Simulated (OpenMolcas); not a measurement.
# A workflow on SiNH4F (SMILES N[SiH2]F), part 3 of 3

OpenMolcas 26.06.

### 6 The energy along one coordinate at MC-PDFT[tPBE](2,2)/ANO-RCC-VDZP (DKH2) (run 5)

Input file step5.input:

```
>>> EXPORT MOLCAS_PRINT=2
>>> COPY $CurrDir/step2.RasOrb $Project.RasOrb
>>> ForEach K in (1, 2, 3, 4, 5, 6, 7, 8, 9)

&GATEWAY
  Coord=$CurrDir/point$K.xyz
  Basis=ANO-RCC-VDZP
  Group=NoSym

&SEWARD

&RASSCF
  FileOrb=$Project.RasOrb
  Spin=1
  Nactel=2 0 0
  Inactive=16
  Ras2=2
  OrbListing=Nothing

&MCPDFT
  KSDFT=T:PBE
>>> EndDo
```

Command:

```bash
export MOLCAS_MEM=1860
pymolcas step5.input > step5.log
```

The log of the run:

```text
--- Start Module: gateway ---

                                              &GATEWAY

                       available to each process: 1.9 GB of memory, 1 thread

++    Symmetry information:
      ---------------------

                    Character Table for C1

                             E
                    a        1  x, y, xy, Rz, z, xz, Ry, yz, Rx, I
--

++    Basis set information:
      ----------------------

      Basis set label: N.ANO-RCC...3S2P1D.

      Electronic valence basis set:
      ------------------
      Associated Effective Charge   7.000000 au
      Associated Actual Charge      7.000000 au
      Nuclear Model: Point charge

      Shell  nPrim  nBasis  Cartesian Spherical Contaminant
         s      14       3        X
         p       9       2        X
         d       4       1                 X

      Basis set label: SI.ANO-RCC...4S3P1D.

      Electronic valence basis set:
      ------------------
      Associated Effective Charge  14.000000 au
      Associated Actual Charge     14.000000 au
      Nuclear Model: Point charge

      Shell  nPrim  nBasis  Cartesian Spherical Contaminant
         s      17       4        X
         p      12       3        X
         d       5       1                 X

      Basis set label: F.ANO-RCC...3S2P1D.

      Electronic valence basis set:
      ------------------
      Associated Effective Charge   9.000000 au
      Associated Actual Charge      9.000000 au
      Nuclear Model: Point charge

      Shell  nPrim  nBasis  Cartesian Spherical Contaminant
         s      14       3        X
         p       9       2        X
         d       4       1                 X

      Basis set label: H.ANO-RCC...2S1P.

      Electronic valence basis set:
      ------------------
      Associated Effective Charge   1.000000 au
      Associated Actual Charge      1.000000 au
      Nuclear Model: Point charge

      Shell  nPrim  nBasis  Cartesian Spherical Contaminant
         s       8       2        X
         p       4       1        X
--

++    Molecular structure info:
      -------------------------

                    ************************************************
                    **** Cartesian Coordinates / bohr, angstrom ****
                    ************************************************

     Center  Label                x              y              z                     x              y              z
        1      N1              -1.442052       0.349749      -1.095153             -0.763101       0.185079      -0.579530
        2      SI2              1.000608      -0.509510       0.791928              0.529499      -0.269621       0.419070
        3      F3               0.973398      -3.125418       1.568095              0.515100      -1.653900       0.829800
        4      H4              -1.489484      -0.092258      -2.944061             -0.788201      -0.048821      -1.557930
        5      H5              -3.181923       0.679506      -0.402001             -1.683801       0.359579      -0.212730
        6      H6               0.858501       0.986964       3.148983              0.454299       0.522279       1.666370
        7      H7               3.378450      -0.162367      -0.636139              1.787799      -0.085921      -0.336630

                    ***************************************
                    *    InterNuclear Distances / bohr    *
                    ***************************************

               1 N1            2 SI2           3 F3            4 H4            5 H5            6 H6
    1 N1       0.000000
    2 SI2      3.204058        0.000000
    3 F3       5.000407        2.728764        0.000000
    4 H4       1.901600        4.509132        5.968701        0.000000
    5 H5       1.901670        4.509189        5.968703        3.149926        0.000000
    6 H6       4.869423        2.795593        4.407278        6.618379        5.387861        0.000000
    7 H7       4.869312        2.795356        4.407107        5.387783        6.618313        4.690230

               7 H7
    7 H7       0.000000

                    *******************************************
                    *    InterNuclear Distances / angstrom    *
                    *******************************************

               1 N1            2 SI2           3 F3            4 H4            5 H5            6 H6
    1 N1       0.000000
    2 SI2      1.695514        0.000000
    3 F3       2.646101        1.444000        0.000000
    4 H4       1.006283        2.386130        3.158501        0.000000
    5 H5       1.006321        2.386160        3.158502        1.666869        0.000000
    6 H6       2.576787        1.479364        2.332231        3.502295        2.851133        0.000000
    7 H7       2.576729        1.479239        2.332141        2.851092        3.502260        2.481963

               7 H7
    7 H7       0.000000

                    **************************************
                    *    Valence Bond Angles / degree    *
                    **************************************
                          Atom centers                 Phi
                      4 H4       1 N1       5 H5       111.83
                      3 F3       2 SI2      6 H6       105.83
                      3 F3       2 SI2      7 H7       105.83
                      6 H6       2 SI2      7 H7       114.05
--

            Nuclear Potential Energy            124.12695846 au

--- Stop Module: gateway /rc=_RC_ALL_IS_WELL_ ---

--- Start Module: seward ---

                                              &SEWARD

[... 134 lines left out ...]
      Convergence after 18 iterations
[... 12 lines left out ...]
      conf/sym  11     Coeff  Weight
[... 14 lines left out ...]
      RASSCF energy for state  1                   -446.01821306
[... 42 lines left out ...]
      Dipole Moment (debye):
[... 112 lines left out ...]
      Wave function energy weight                0.00
[... 262 lines left out ...]
      Nuclear repulsion energy =  118.57415120
[... 89 lines left out ...]
      printout of CI-coefficients larger than  0.05 for root  1
[... 9 lines left out ...]
      *                                                    Final results                                                     *
[... 19 lines left out ...]
::    RASSCF root number  1 Total energy:   -446.04714113
[... 86 lines left out ...]
      Spin density orbitals for root   1 are written to the SPDORB.1 file
[... 117 lines left out ...]
      Total MCPDFT energy for state   1                                  -447.03369706
[... 279 lines left out ...]
      Convergence after 15 iterations
[... 12 lines left out ...]
      conf/sym  11     Coeff  Weight
[... 14 lines left out ...]
      RASSCF energy for state  1                   -446.04027807
[... 42 lines left out ...]
      Dipole Moment (debye):
[... 111 lines left out ...]
      Wave function energy weight                0.00
[... 262 lines left out ...]
      Nuclear repulsion energy =  108.24557967
[... 89 lines left out ...]
      printout of CI-coefficients larger than  0.05 for root  1
[... 9 lines left out ...]
      *                                                    Final results                                                     *
[... 19 lines left out ...]
::    RASSCF root number  1 Total energy:   -446.00676681
[... 85 lines left out ...]
      Spin density orbitals for root   1 are written to the SPDORB.1 file
[... 117 lines left out ...]
      Total MCPDFT energy for state   1                                  -446.99785089
[... 279 lines left out ...]
      Convergence after 17 iterations
[... 12 lines left out ...]
      conf/sym  11     Coeff  Weight
[... 14 lines left out ...]
      RASSCF energy for state  1                   -445.95615003
[... 42 lines left out ...]
      Dipole Moment (debye):
[... 109 lines left out ...]
      Wave function energy weight                0.00
[... 262 lines left out ...]
      Nuclear repulsion energy =   96.60979257
[... 89 lines left out ...]
      printout of CI-coefficients larger than  0.05 for root  1
[... 9 lines left out ...]
      *                                                    Final results                                                     *
[... 19 lines left out ...]
::    RASSCF root number  1 Total energy:   -445.90443997
[... 83 lines left out ...]
      Spin density orbitals for root   1 are written to the SPDORB.1 file
[... 117 lines left out ...]
      Total MCPDFT energy for state   1                                  -446.90090726
[... 279 lines left out ...]
      Convergence after 36 iterations
[... 12 lines left out ...]
      conf/sym  11     Coeff  Weight
[... 14 lines left out ...]
      RASSCF energy for state  1                   -445.86610365
[... 42 lines left out ...]
      Dipole Moment (debye):
[... 109 lines left out ...]
      Wave function energy weight                0.00
[... 262 lines left out ...]
      Nuclear repulsion energy =   86.47369386
[... 89 lines left out ...]
      printout of CI-coefficients larger than  0.05 for root  1
[... 9 lines left out ...]
      *                                                    Final results                                                     *
[... 19 lines left out ...]
::    RASSCF root number  1 Total energy:   -445.84940746
[... 84 lines left out ...]
      Spin density orbitals for root   1 are written to the SPDORB.1 file
[... 117 lines left out ...]
      Total MCPDFT energy for state   1                                  -446.79965009
[... 279 lines left out ...]
      Convergence after 10 iterations
[... 12 lines left out ...]
      conf/sym  11     Coeff  Weight
[... 14 lines left out ...]
      RASSCF energy for state  1                   -445.84580014
[... 42 lines left out ...]
      Dipole Moment (debye):
[... 20 lines left out ...]
      LoProp Charges per center

                   N1       SI2      F3       H4       H5       H6       H7
      Nuclear      7.0000  14.0000   9.0000   1.0000   1.0000   1.0000   1.0000
      Electronic  -7.7507 -13.4435  -9.0028  -0.7693  -0.7693  -1.1323  -1.1323

      Total       -0.7507   0.5565  -0.0028   0.2307   0.2307  -0.1323  -0.1323
--

      Natural Bond Order analysis for root number:  1

++    Natural Bond Order analysis
      ---------------------------
      Based on LoProp computed density
      -------------------------------------------------------------------------------------
      Atom A       Atom B       Bond Order
      -------------------------------------------------------------------------------------
      NBO located      0.999 non-bonded electrons on atom N1
      NBO located      0.909 non-bonded electrons on atom N1
      NBO located      0.997 non-bonded electrons on atom SI2
      NBO located      1.000 non-bonded electrons on atom SI2
      NBO located      1.000 non-bonded electrons on atom SI2
      NBO located      0.999 non-bonded electrons on atom SI2
      NBO located      0.999 non-bonded electrons on atom SI2
      NBO located      1.000 non-bonded electrons on atom F3
      NBO located      1.000 non-bonded electrons on atom F3
      NBO located      1.000 non-bonded electrons on atom F3
      The remaining    9.023 electrons are to be considered as diffuse
--

--

      Average orbitals are written to the RASORB file
      Natural orbitals for root   1 are written to the RASORB.1 file
      Spin density orbitals for root   1 are written to the SPDORB.1 file

--- Stop Module: rasscf /rc=_RC_ALL_IS_WELL_ ---
--- Module rasscf spent 2 seconds ---

--- Start Module: mcpdft ---

                                              &MCPDFT

                       available to each process: 1.9 GB of memory, 1 thread

 ###############################################################################
 ###    WARNING: Deprecation warning: KSDF should be replaced                ###
 ###    with FUNC keyword                                                    ###
 ###############################################################################

++    Wave function specifications:
      -----------------------------

      Number of closed shell electrons          32
      Number of electrons in active shells       2
      Max number of holes in RAS1 space          0
      Max nr of electrons in RAS3 space          0
      Number of inactive orbitals               16
      Number of active orbitals                  2
      Number of secondary orbitals              48
      Spin quantum number                      0.0
      State symmetry                             1
      Number of CSFs                             3
      Number of RASSCF root(s) available         1
--

++    Orbital specifications:
      -----------------------

      Symmetry species                           1
                                                 a
      Frozen orbitals                            0
      Inactive orbitals                         16
      Active orbitals                            2
      RAS1 orbitals                              0
      RAS2 orbitals                              2
      RAS3 orbitals                              0
      Secondary orbitals                        48
      Deleted orbitals                           0
      Number of basis functions                 66
--

++    MCPDFT specifications:
      ----------------------

      Cholesky decomposition                     Off
      Type of calculation                        MC-PDFT
      On-Top Functional                          T:PBE
      Exchange scaling factor                    1.00
      Correlation scaling factor                 1.00
      Wave function energy weight                0.00
--

      Numerical integration parameters
      --------------------------------
      Radial quadrature type:                         MHL
      Size of radial grid:                            75
      Lebedev angular grid:                           29
      Angular grid pruned with the crowding factor:  3.00E+00
                                 and fading factor:  6.00E+00
      Screening threshold for integral computation:   1.00E-11
      Radial quadrature accuracy:                     1.00E-25
      Maximum batch size:                             128
      AO values are stored on disk

++    DFT functional specifications:
      ------------------------------
      Using Libxc version: 6.2.2
      Please cite the following reference:
      S. Lehtola, C. Steigemann, M. J.T. Oliveira, and M. A.L. Marques.,  SoftwareX 7, 1–5 (2018) doi:10.1016/j.softx.2017.11.002

      * Perdew, Burke & Ernzerhof
        - J. P. Perdew, K. Burke, and M. Ernzerhof.,  Phys. Rev. Lett. 77, 3865 (1996) doi:10.1103/PhysRevLett.77.3865
        - J. P. Perdew, K. Burke, and M. Ernzerhof.,  Phys. Rev. Lett. 78, 1396 (1997) doi:10.1103/PhysRevLett.78.1396
      * Perdew, Burke & Ernzerhof
        - J. P. Perdew, K. Burke, and M. Ernzerhof.,  Phys. Rev. Lett. 77, 3865 (1996) doi:10.1103/PhysRevLett.77.3865
        - J. P. Perdew, K. Burke, and M. Ernzerhof.,  Phys. Rev. Lett. 78, 1396 (1997) doi:10.1103/PhysRevLett.78.1396
--
   File JOBOLD not found -- use JOBIPH.
      The MO-coefficients are taken from the file:
      JOBIPH
 Reference MC-SCF energies taken from JOBIPH

++    MC-PDFT RESULTS, STATE 0001
      ---------------------------

      MCSCF reference energy                                             -445.84580014

      Integrated total density:                                                 34.000
      Integrated alpha density before functional transformation:                17.000
      Integrated  beta density before functional transformation:                17.000
      Integrated alpha density  after functional transformation:                17.992
      Integrated  beta density  after functional transformation:                16.008
      Integrated alpha tau     before functional transformation:                 0.000
      Integrated  beta tau     before functional transformation:                 0.000
      Integrated alpha tau      after functional transformation:                 0.000
      Integrated  beta tau      after functional transformation:                 0.000
      NOTE:
      Densities after transformation are intermediate quantities
      and should not be interpreted as real spin densities

      Exchange energy scaling factor                                          1.000000
      Correlation energy scaling factor                                       1.000000

      Integrated alpha exchange energy                                      -19.775070
      Integrated beta  exchange energy                                      -18.593954
      Integrated  correlation   energy                                       -1.149155

      Nuclear Repulsion energy                                             81.26435005
      CASSCF contribution energy                                         -407.27088227
      On-top energy                                                       -39.51817914

      Total MCPDFT energy for state   1                                  -446.78906141
--

::    MCPDFT root number  1 Total energy:   -446.78906141

--- Stop Module: mcpdft /rc=_RC_ALL_IS_WELL_ ---
--- Module mcpdft spent 1 second ---

>>> END FOREACH

.##################.
.# Happy landing! #.
.##################.

    Timing: Wall=119.10 User=105.05 System=13.87
```

Wall time 2 min (1 thread of Intel Xeon Platinum 8259CL at 2.50GHz (Skylake/Cascade Lake), shared host); peak memory 0.42 GiB.

The scan, from its lowest point:

```
F3–Si2 (Å)  energy (kJ/mol)
     1.444             82.5
     1.605              0.0
     1.765             12.7
     2.006             94.1
     2.327            218.7
     2.728            348.6
     3.209            496.1
     3.851            614.5
     4.814            642.3
```

### 7 Outcome

The summary covers parts 1 to 3.

| quantity | value |
| --- | --- |
| run 1, HF/ANO-RCC-MB: total energy | -445.72954 Eh |
| run 1, HF/ANO-RCC-MB: dipole moment | 2.13 D |
| run 1, HF/ANO-RCC-MB: HOMO energy | -12.31 eV |
| run 1, HF/ANO-RCC-MB: LUMO energy | 7.56 eV |
| run 1, HF/ANO-RCC-MB: HOMO–LUMO gap | 19.87 eV |
| run 2, CASSCF(2,2)/ANO-RCC-VDZP: total energy | -446.04713 Eh |
| run 2, CASSCF(2,2)/ANO-RCC-VDZP: dipole moment (CASSCF density) | 2.09 D |
| run 3, CASPT2(2,2)/ANO-RCC-VDZP: lowest energy of the scan | -446.50318 Eh |
| run 4, SC-NEVPT2(2,2)/ANO-RCC-VDZP: lowest energy of the scan | -446.50085 Eh |
| run 5, MC-PDFT[tPBE](2,2)/ANO-RCC-VDZP: lowest energy of the scan | -447.03370 Eh |

What this shows: Mulliken charges (run 1, HF/ANO-RCC-MB) run from -0.82 on N1 to +1.13 on Si2; they depend strongly on the basis. Mulliken charges (run 2, CASSCF(2,2)/ANO-RCC-VDZP) run from -0.49 on F3 to +1.02 on Si2; they depend strongly on the basis.
